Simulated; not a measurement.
# SiH₃ (doublet): PBE, BLYP, r2SCAN, B97M-V, PBE0, B3LYP, wB97M-V, B2PLYP over vertical spin and charge gaps, def2-QZVPP, part 2 of 3

Gaussian basis; def2-QZVPP, all electrons in the functionals, frozen cores in the correlation of double hybrids and RPA. Earlier steps stand in the parts before.

## 14. B97M-V, charge 0, doublet

in.yaml reads:

```yaml
crystal:
  periodic: [false, false, false]
  atoms:
    - {symbol: Si, position_ang: [0.000090, -0.000062, -0.043737]}
    - {symbol: H, position_ang: [1.415348, 0.014593, 0.409118]}
    - {symbol: H, position_ang: [-0.721058, 1.220018, 0.403029]}
    - {symbol: H, position_ang: [-0.696788, -1.232882, 0.406559]}
basis:
  gaussian: {orbitals: "def2-QZVPP.json"}
magnetization: {spin_polarized: true, initial_magnetization: 1}
hamiltonian: {xc: {name: B97M-V}}
```

Started as:

```bash
dft run in.yaml --threads 2 --pin off --events-out ev --progress --plain --max-ram 24576MiB --backend cuda --devices 0, --max-vram 18GiB
```

Log (excerpt; [...] marks lines left out):

```text
Functional definition: B97M-V
  name "B97M-V"
  cite "Mardirossian & Head-Gordon, J. Chem. Phys. 142, 074111 (2015) doi:10.1063/1.4907719"
  cite "Becke, J. Chem. Phys. 107, 8554 (1997) doi:10.1063/1.475007"
  cite "Vydrov & Van Voorhis, J. Chem. Phys. 133, 244103 (2010) doi:10.1063/1.3521275"
  # Of w^i u^j: cxij and so on, Table III.
[...]
  gx(w, u) = cx00 + cx01*u + cx02*u^2 + (cx10 + cx11*u)*w
[...]
  gos(w, u) = cos00 + cos01*u + cos03*u^3 + cos10*w + cos32*w^3*u^2
[...]
      + integral(e_c_pw_mod_opposite_spin*gos(b97_w_opposite, b97_u_opposite)) + vv10(b, c)
551 factors; their error is unknown
[...]
mean field -7923.17163871 eV, -291.1711872038 hartree, gradient 7.7e-5 eV, S^2 0.753873; 0 other end points of the search recorded, 0 dependent functions left out
reference -7923.17170350 eV, -291.1711895848 hartree; 9, 8 occupied and 151, 152 virtual orbitals, 551 factors
Total energy: -7923.17170350 eV, -291.1711895848 hartree
```

Wall time 6 s (1 × H100 (card shared with other runs) with 2 threads of AMD EPYC 7R13, shared host); peak host memory 0.8 GiB.

From the report: ⟨S²⟩ of the determinant 0.754 (pure doublet: 0.75).

## 15. B97M-V, charge 0, quartet

Changes to in.yaml since step 14:

```diff
@@ -9,3 +9,3 @@
   gaussian: {orbitals: "def2-QZVPP.json"}
-magnetization: {spin_polarized: true, initial_magnetization: 1}
+magnetization: {spin_polarized: true, initial_magnetization: 3}
 hamiltonian: {xc: {name: B97M-V}}
```

The command is unchanged.

Log (excerpt; [...] marks lines left out):

```text
Functional definition: B97M-V
  name "B97M-V"
  cite "Mardirossian & Head-Gordon, J. Chem. Phys. 142, 074111 (2015) doi:10.1063/1.4907719"
  cite "Becke, J. Chem. Phys. 107, 8554 (1997) doi:10.1063/1.475007"
  cite "Vydrov & Van Voorhis, J. Chem. Phys. 133, 244103 (2010) doi:10.1063/1.3521275"
  # Of w^i u^j: cxij and so on, Table III.
[...]
  gx(w, u) = cx00 + cx01*u + cx02*u^2 + (cx10 + cx11*u)*w
[...]
  gos(w, u) = cos00 + cos01*u + cos03*u^3 + cos10*w + cos32*w^3*u^2
[...]
      + integral(e_c_pw_mod_opposite_spin*gos(b97_w_opposite, b97_u_opposite)) + vv10(b, c)
551 factors; their error is unknown
[...]
mean field -7914.77864697 eV, -290.8627504464 hartree, gradient 3.3e-6 eV, S^2 3.757582; 15 other end points of the search recorded, 0 dependent functions left out
reference -7914.77870828 eV, -290.8627526995 hartree; 10, 7 occupied and 150, 153 virtual orbitals, 551 factors
Total energy: -7914.77870828 eV, -290.8627526995 hartree
```

It took 21 s on 1 × H100 (card shared with other runs) with 2 threads of AMD EPYC 7R13, shared host; peak host memory 0.83 GiB.

From the report: ⟨S²⟩ of the determinant 3.758 (pure quartet: 3.75).

From charge 0, doublet: +8.393 eV.

## 16. B97M-V, charge 1, singlet

Changes to in.yaml since step 15:

```diff
@@ -9,3 +9,3 @@
   gaussian: {orbitals: "def2-QZVPP.json"}
-magnetization: {spin_polarized: true, initial_magnetization: 3}
+total_charge: 1
 hamiltonian: {xc: {name: B97M-V}}
```

The command is unchanged.

Log (excerpt; [...] marks lines left out):

```text
Functional definition: B97M-V
  name "B97M-V"
  cite "Mardirossian & Head-Gordon, J. Chem. Phys. 142, 074111 (2015) doi:10.1063/1.4907719"
  cite "Becke, J. Chem. Phys. 107, 8554 (1997) doi:10.1063/1.475007"
  cite "Vydrov & Van Voorhis, J. Chem. Phys. 133, 244103 (2010) doi:10.1063/1.3521275"
  # Of w^i u^j: cxij and so on, Table III.
[...]
  gx(w, u) = cx00 + cx01*u + cx02*u^2 + (cx10 + cx11*u)*w
[...]
  gos(w, u) = cos00 + cos01*u + cos03*u^3 + cos10*w + cos32*w^3*u^2
[...]
      + integral(e_c_pw_mod_opposite_spin*gos(b97_w_opposite, b97_u_opposite)) + vv10(b, c)
551 factors; their error is unknown
[...]
mean field -7914.22213101 eV, -290.8422988622 hartree, gradient 2.7e-5 eV, S^2 0.000000; 0 other end points of the search recorded, 0 dependent functions left out
reference -7914.22218569 eV, -290.8423008715 hartree; 8, 8 occupied and 152, 152 virtual orbitals, 551 factors
Total energy: -7914.22218569 eV, -290.8423008715 hartree
```

It took 4 s on 1 × H100 (card shared with other runs) with 2 threads of AMD EPYC 7R13, shared host; peak host memory 0.75 GiB.

From charge 0, doublet: +8.950 eV.

## 17. B97M-V, charge 1, triplet

Changes to in.yaml since step 16:

```diff
@@ -10,2 +10,3 @@
 total_charge: 1
+magnetization: {spin_polarized: true, initial_magnetization: 2}
 hamiltonian: {xc: {name: B97M-V}}
```

Launched as before.

Log (excerpt; [...] marks lines left out):

```text
Functional definition: B97M-V
  name "B97M-V"
  cite "Mardirossian & Head-Gordon, J. Chem. Phys. 142, 074111 (2015) doi:10.1063/1.4907719"
  cite "Becke, J. Chem. Phys. 107, 8554 (1997) doi:10.1063/1.475007"
  cite "Vydrov & Van Voorhis, J. Chem. Phys. 133, 244103 (2010) doi:10.1063/1.3521275"
  # Of w^i u^j: cxij and so on, Table III.
[...]
  gx(w, u) = cx00 + cx01*u + cx02*u^2 + (cx10 + cx11*u)*w
[...]
  gos(w, u) = cos00 + cos01*u + cos03*u^3 + cos10*w + cos32*w^3*u^2
[...]
      + integral(e_c_pw_mod_opposite_spin*gos(b97_w_opposite, b97_u_opposite)) + vv10(b, c)
551 factors; their error is unknown
[...]
mean field -7910.41702878 eV, -290.7024639345 hartree, gradient 5.6e-6 eV, S^2 2.003856; 7 other end points of the search recorded, 0 dependent functions left out
reference -7910.41709280 eV, -290.7024662872 hartree; 9, 7 occupied and 151, 153 virtual orbitals, 551 factors
Total energy: -7910.41709280 eV, -290.7024662872 hartree
```

Run time: 17 s. Hardware: 1 × H100 (card shared with other runs) with 2 threads of AMD EPYC 7R13, shared host; peak host memory 0.8 GiB.

From the report: ⟨S²⟩ of the determinant 2.004 (pure triplet: 2.00).

From charge 0, doublet: +12.755 eV.

## 18. PBE0, charge 0, doublet

Changes to in.yaml since step 17:

```diff
@@ -9,4 +9,4 @@
   gaussian: {orbitals: "def2-QZVPP.json"}
-total_charge: 1
-magnetization: {spin_polarized: true, initial_magnetization: 2}
-hamiltonian: {xc: {name: B97M-V}}
+magnetization: {spin_polarized: true, initial_magnetization: 1}
+hamiltonian: {xc: {name: PBE0}}
+output: {orbitals: {seedname: orbitals}}
```

Same command.

Log (excerpt; [...] marks lines left out):

```text
Functional definition: PBE0
  name "PBE0"
  cite "Adamo & Barone, J. Chem. Phys. 110, 6158 (1999) doi:10.1063/1.478522"
  cite "Perdew, Burke & Ernzerhof, Phys. Rev. Lett. 77, 3865 (1996) doi:10.1103/PhysRevLett.77.3865"
  parent pbe
[...]
571 factors; their error is unknown
[...]
mean field -7921.75748363 eV, -291.1192179634 hartree, gradient 2.8e-5 eV, S^2 0.753149; 0 other end points of the search recorded, 0 dependent functions left out
reference -7921.75751766 eV, -291.1192192140 hartree; 9, 8 occupied and 151, 152 virtual orbitals, 571 factors
Total energy: -7921.75751766 eV, -291.1192192140 hartree
```

Run time: 3.8 s. Hardware: 1 × H100 (card shared with other runs) with 2 threads of AMD EPYC 7R13, shared host; peak host memory 0.77 GiB.

From the report: ⟨S²⟩ of the determinant 0.753 (pure doublet: 0.75).

## 19. PBE0, charge 0, quartet

Changes to in.yaml since step 18:

```diff
@@ -9,3 +9,3 @@
   gaussian: {orbitals: "def2-QZVPP.json"}
-magnetization: {spin_polarized: true, initial_magnetization: 1}
+magnetization: {spin_polarized: true, initial_magnetization: 3}
 hamiltonian: {xc: {name: PBE0}}
```

Same command.

Log (excerpt; [...] marks lines left out):

```text
Functional definition: PBE0
  name "PBE0"
  cite "Adamo & Barone, J. Chem. Phys. 110, 6158 (1999) doi:10.1063/1.478522"
  cite "Perdew, Burke & Ernzerhof, Phys. Rev. Lett. 77, 3865 (1996) doi:10.1103/PhysRevLett.77.3865"
  parent pbe
[...]
571 factors; their error is unknown
[...]
mean field -7913.50825703 eV, -290.8160644774 hartree, gradient 9.1e-6 eV, S^2 3.754030; 8 other end points of the search recorded, 0 dependent functions left out
reference -7913.50829204 eV, -290.8160657638 hartree; 10, 7 occupied and 150, 153 virtual orbitals, 571 factors
Total energy: -7913.50829204 eV, -290.8160657638 hartree
```

It took 14 s on 1 × H100 (card shared with other runs) with 2 threads of AMD EPYC 7R13, shared host; peak host memory 0.78 GiB.

From the report: ⟨S²⟩ of the determinant 3.754 (pure quartet: 3.75).

From charge 0, doublet: +8.249 eV.

## 20. PBE0, charge 1, singlet

Changes to in.yaml since step 19:

```diff
@@ -9,3 +9,3 @@
   gaussian: {orbitals: "def2-QZVPP.json"}
-magnetization: {spin_polarized: true, initial_magnetization: 3}
+total_charge: 1
 hamiltonian: {xc: {name: PBE0}}
```

The command is unchanged.

Log (excerpt; [...] marks lines left out):

```text
Functional definition: PBE0
  name "PBE0"
  cite "Adamo & Barone, J. Chem. Phys. 110, 6158 (1999) doi:10.1063/1.478522"
  cite "Perdew, Burke & Ernzerhof, Phys. Rev. Lett. 77, 3865 (1996) doi:10.1103/PhysRevLett.77.3865"
  parent pbe
[...]
571 factors; their error is unknown
[...]
mean field -7912.82272543 eV, -290.7908716556 hartree, gradient 7.0e-5 eV, S^2 0.000000; 0 other end points of the search recorded, 0 dependent functions left out
reference -7912.82275325 eV, -290.7908726781 hartree; 8, 8 occupied and 152, 152 virtual orbitals, 571 factors
Total energy: -7912.82275325 eV, -290.7908726781 hartree
```

It took 3 s on 1 × H100 (card shared with other runs) with 2 threads of AMD EPYC 7R13, shared host; peak host memory 0.75 GiB.

From charge 0, doublet: +8.935 eV.

## 21. PBE0, charge 1, triplet

Changes to in.yaml since step 20:

```diff
@@ -10,2 +10,3 @@
 total_charge: 1
+magnetization: {spin_polarized: true, initial_magnetization: 2}
 hamiltonian: {xc: {name: PBE0}}
```

The command is unchanged.

Log (excerpt; [...] marks lines left out):

```text
Functional definition: PBE0
  name "PBE0"
  cite "Adamo & Barone, J. Chem. Phys. 110, 6158 (1999) doi:10.1063/1.478522"
  cite "Perdew, Burke & Ernzerhof, Phys. Rev. Lett. 77, 3865 (1996) doi:10.1103/PhysRevLett.77.3865"
  parent pbe
[...]
571 factors; their error is unknown
[...]
mean field -7909.18934620 eV, -290.6573474316 hartree, gradient 1.5e-6 eV, S^2 2.006373; 5 other end points of the search recorded, 0 dependent functions left out
reference -7909.18937904 eV, -290.6573486386 hartree; 9, 7 occupied and 151, 153 virtual orbitals, 571 factors
Total energy: -7909.18937904 eV, -290.6573486386 hartree
```

It took 10 s on 1 × H100 (card shared with other runs) with 2 threads of AMD EPYC 7R13, shared host; peak host memory 0.79 GiB.

From the report: ⟨S²⟩ of the determinant 2.006 (pure triplet: 2.00).

From charge 0, doublet: +12.568 eV.

## 22. B3LYP, charge 0, doublet

Changes to in.yaml since step 21:

```diff
@@ -9,5 +9,3 @@
   gaussian: {orbitals: "def2-QZVPP.json"}
-total_charge: 1
-magnetization: {spin_polarized: true, initial_magnetization: 2}
-hamiltonian: {xc: {name: PBE0}}
-output: {orbitals: {seedname: orbitals}}
+magnetization: {spin_polarized: true, initial_magnetization: 1}
+hamiltonian: {xc: {name: B3LYP}}
```

The command is unchanged.

Log (excerpt; [...] marks lines left out):

```text
Functional definition: B3LYP
  name "B3LYP"
  cite "Stephens, Devlin, Chabalowski & Frisch, J. Phys. Chem. 98, 11623 (1994) doi:10.1021/j100096a001"
  cite "Becke, Phys. Rev. A 38, 3098 (1988) doi:10.1103/PhysRevA.38.3098"
  cite "Lee, Yang & Parr, Phys. Rev. B 37, 785 (1988) doi:10.1103/PhysRevB.37.785"
  cite "Vosko, Wilk & Nusair, Can. J. Phys. 58, 1200 (1980) doi:10.1139/p80-159"
[...]
566 factors; their error is unknown
[...]
mean field -7925.97407168 eV, -291.2741747160 hartree, gradient 2.1e-5 eV, S^2 0.752004; 0 other end points of the search recorded, 0 dependent functions left out
reference -7925.97430118 eV, -291.2741831500 hartree; 9, 8 occupied and 151, 152 virtual orbitals, 566 factors
Total energy: -7925.97430118 eV, -291.2741831500 hartree
```

Wall time 4.1 s (1 × H100 (card shared with other runs) with 2 threads of AMD EPYC 7R13, shared host); peak host memory 0.77 GiB.

From the report: ⟨S²⟩ of the determinant 0.752 (pure doublet: 0.75).

## 23. B3LYP, charge 0, quartet

Changes to in.yaml since step 22:

```diff
@@ -9,3 +9,3 @@
   gaussian: {orbitals: "def2-QZVPP.json"}
-magnetization: {spin_polarized: true, initial_magnetization: 1}
+magnetization: {spin_polarized: true, initial_magnetization: 3}
 hamiltonian: {xc: {name: B3LYP}}
```

Same command.

Log (excerpt; [...] marks lines left out):

```text
Functional definition: B3LYP
  name "B3LYP"
  cite "Stephens, Devlin, Chabalowski & Frisch, J. Phys. Chem. 98, 11623 (1994) doi:10.1021/j100096a001"
  cite "Becke, Phys. Rev. A 38, 3098 (1988) doi:10.1103/PhysRevA.38.3098"
  cite "Lee, Yang & Parr, Phys. Rev. B 37, 785 (1988) doi:10.1103/PhysRevB.37.785"
  cite "Vosko, Wilk & Nusair, Can. J. Phys. 58, 1200 (1980) doi:10.1139/p80-159"
[...]
566 factors; their error is unknown
[...]
mean field -7917.58412655 eV, -290.9658499196 hartree, gradient 1.9e-6 eV, S^2 3.753925; 20 other end points of the search recorded, 0 dependent functions left out
reference -7917.58434975 eV, -290.9658581218 hartree; 10, 7 occupied and 150, 153 virtual orbitals, 566 factors
Total energy: -7917.58434975 eV, -290.9658581218 hartree
```

It took 15 s on 1 × H100 (card shared with other runs) with 2 threads of AMD EPYC 7R13, shared host; peak host memory 0.79 GiB.

From the report: ⟨S²⟩ of the determinant 3.754 (pure quartet: 3.75).

From charge 0, doublet: +8.390 eV.

## 24. B3LYP, charge 1, singlet

Changes to in.yaml since step 23:

```diff
@@ -9,3 +9,3 @@
   gaussian: {orbitals: "def2-QZVPP.json"}
-magnetization: {spin_polarized: true, initial_magnetization: 3}
+total_charge: 1
 hamiltonian: {xc: {name: B3LYP}}
```

The command is unchanged.

Log (excerpt; [...] marks lines left out):

```text
Functional definition: B3LYP
  name "B3LYP"
  cite "Stephens, Devlin, Chabalowski & Frisch, J. Phys. Chem. 98, 11623 (1994) doi:10.1021/j100096a001"
  cite "Becke, Phys. Rev. A 38, 3098 (1988) doi:10.1103/PhysRevA.38.3098"
  cite "Lee, Yang & Parr, Phys. Rev. B 37, 785 (1988) doi:10.1103/PhysRevB.37.785"
  cite "Vosko, Wilk & Nusair, Can. J. Phys. 58, 1200 (1980) doi:10.1139/p80-159"
[...]
566 factors; their error is unknown
[...]
mean field -7917.08189114 eV, -290.9473931087 hartree, gradient 8.4e-5 eV, S^2 0.000000; 0 other end points of the search recorded, 0 dependent functions left out
reference -7917.08209448 eV, -290.9474005813 hartree; 8, 8 occupied and 152, 152 virtual orbitals, 566 factors
Total energy: -7917.08209448 eV, -290.9474005813 hartree
```

Run time: 3.9 s. Hardware: 1 × H100 (card shared with other runs) with 2 threads of AMD EPYC 7R13, shared host; peak host memory 0.75 GiB.

From charge 0, doublet: +8.892 eV.

## 25. B3LYP, charge 1, triplet

Changes to in.yaml since step 24:

```diff
@@ -10,2 +10,3 @@
 total_charge: 1
+magnetization: {spin_polarized: true, initial_magnetization: 2}
 hamiltonian: {xc: {name: B3LYP}}
```

The command is unchanged.

Log (excerpt; [...] marks lines left out):

```text
Functional definition: B3LYP
  name "B3LYP"
  cite "Stephens, Devlin, Chabalowski & Frisch, J. Phys. Chem. 98, 11623 (1994) doi:10.1021/j100096a001"
  cite "Becke, Phys. Rev. A 38, 3098 (1988) doi:10.1103/PhysRevA.38.3098"
  cite "Lee, Yang & Parr, Phys. Rev. B 37, 785 (1988) doi:10.1103/PhysRevB.37.785"
  cite "Vosko, Wilk & Nusair, Can. J. Phys. 58, 1200 (1980) doi:10.1139/p80-159"
[...]
566 factors; their error is unknown
[...]
mean field -7913.33394172 eV, -290.8096585079 hartree, gradient 4.1e-6 eV, S^2 2.005622; 6 other end points of the search recorded, 0 dependent functions left out
reference -7913.33415145 eV, -290.8096662154 hartree; 9, 7 occupied and 151, 153 virtual orbitals, 566 factors
Total energy: -7913.33415145 eV, -290.8096662154 hartree
```

Wall time 11 s (1 × H100 (card shared with other runs) with 2 threads of AMD EPYC 7R13, shared host); peak host memory 0.79 GiB.

From the report: ⟨S²⟩ of the determinant 2.006 (pure triplet: 2.00).

From charge 0, doublet: +12.640 eV.

(Continued in part 3 of 3.)
